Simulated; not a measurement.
Computed properties of Ge

Ge (diamond, Fd-3m), a = 5.622 Å, b = 5.622 Å, c = 5.622 Å, α = 90.00°, β = 90.00°, γ = 90.00°; the cell used has 2 atoms.

Space group Fd-3m (No. 227), diamond; conventional cell a = b = c = 5.6221 Å, α = β = γ = 90.00°.

Method: LDA in a plane-wave PAW code. Geometry: relaxed at this level of theory. Other levels are named where they apply.

Cell and energy:

```json
{
  "volume_per_atom": "22.21 Å³",
  "density": "5.43 g/cm³"
}
```

Electronic structure:

```json
{
  "electronic_character": "no gap, with almost no states at the Fermi level (zero-gap or semimetallic)",
  "Density of states at the Fermi level": "0.00 states/eV per atom (mean over ±0.08 eV)"
}
```

Mechanics:

```json
{
 "Bulk modulus (Birch–Murnaghan fit)": "71.7 GPa",
 "Pressure derivative B′": "4.9",
 "Elastic constants (relaxed ions, GPa)": "C11 = 121, C12 = 47.1, C44 = 61.4",
 "mechanical_stability": "stable (all eigenvalues of C positive)",
 "hill_bulk_and_shear_moduli": "71.7 and 50.1 GPa",
 "Young's modulus": "122 GPa",
 "Poisson's ratio": "0.22",
 "debye_temperature_from_the_elastic_constants": "356 K"
}
```

Measured values beside these (the calculation is for a static lattice, so differences also hold thermal and zero-point effects unless the basis says static lattice):

| quantity | measured | LDA | basis and source |
|---|---|---|---|
| gap (eV) | 0.79 | 0.00 (no spin–orbit coupling) | static lattice; measured zero-point renormalisation of 52 meV added back; as given in Anna Miglio, Véronique Brousseau-Couture, Emile Godbout et al., npj Computational Materials (2020), arXiv:2011.12765 |
| a (Å) | 5.644 | 5.622 | static lattice; 0 K; static lattice: zero-point anharmonic expansion removed; as given in Daniel Mejia-Rodriguez, S. B. Trickey, Physical review. B. (2018), arXiv:1807.09216 |
| B₀ (GPa) | 77.3 | 71.7 | static lattice; 0 K; low-temperature value with the zero-point effect removed; as given in arXiv:2110.11888 |
| K_Hill (GPa) | 75.8 | 71.7 | temperature not stated; as given in Cormac Toher, Corey Oses, Jose J. Plata et al., Physical Review Materials (2017), arXiv:1611.05714 |
| G_Hill (GPa) | 55.3 | 50.1 | temperature not stated; as given in Cormac Toher, Corey Oses, Jose J. Plata et al., Physical Review Materials (2017), arXiv:1611.05714 |
| C11 (GPa) | 131 | 121 | 0 K or low temperature; as given in arXiv:2110.11888 |
| C12 (GPa) | 49.0 | 47.1 | 0 K or low temperature; as given in arXiv:2110.11888 |
| C44 (GPa) | 68.0 | 61.4 | 0 K or low temperature; as given in arXiv:2110.11888 |

The cell was relaxed with LDA under the symmetry of its start. As this level gives no gap, shear constants depend on the k-mesh and smearing (Fermi–Dirac, 0.1 eV here). Scalar-relativistic: spin–orbit coupling is off unless named, which matters more the heavier the elements.

Potentials: the later of the program's two PAW sets.
